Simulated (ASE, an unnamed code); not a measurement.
## Bulk modulus of fcc Pd: levels of theory against measurement

Reference value: 195 GPa (measured, zero-point energy and finite temperature contributions removed, sources range from 187 to 198; as tabulated in doi:10.1021/acs.jctc.3c00612).

What do EMT, LDA, PBE, PBEsol, r²SCAN, HSE06, PBE0 give, and how far is each from the reference?


```tsv
level (code)	value (GPa)	cell (Å³/atom)	error (%)
EMT (ASE)	179	14.59	-8.2
LDA (unnamed code)	227	14.15	+16.4
PBE (unnamed code)	168	15.33	-13.8
PBEsol (unnamed code)	204	14.55	+4.6
r²SCAN (unnamed code)	185	14.93	-5.1
HSE06 (unnamed code)	175	14.93	-10.3
PBE0 (unnamed code)	176	14.96	-9.7
```

Leaving aside EMT, which can be fitted to such values or carry a doubt: Nearest, and too close to rank with a margin of 4.2 % (twice that across the reference) picked here for doubts on the reference and the settings: PBEsol (+4.6 %), r²SCAN (-5.1 %), PBE0 (-9.7 %), HSE06 (-10.3 %). LDA (+16.4 %) lies farthest from it. Within 15 %: PBE, PBEsol, r²SCAN, HSE06, PBE0. Of the first-principles levels, DFT without exact exchange (PBE, PBEsol, r²SCAN) would do here.

Each level is taken at its own relaxed cell. Cutoffs and k meshes differ between the levels. The unnamed code's density-functional and Hartree–Fock values are scalar-relativistic unless marked +SOC, with PAW data made under PBE.

Empirical potentials (EMT) are fitted to chosen data, which need not cover the solid at hand: agreement can be built in, and what lay outside the fit can be far off.

Differences are worked out from the printed values.

The unnamed code is a first-principles code.
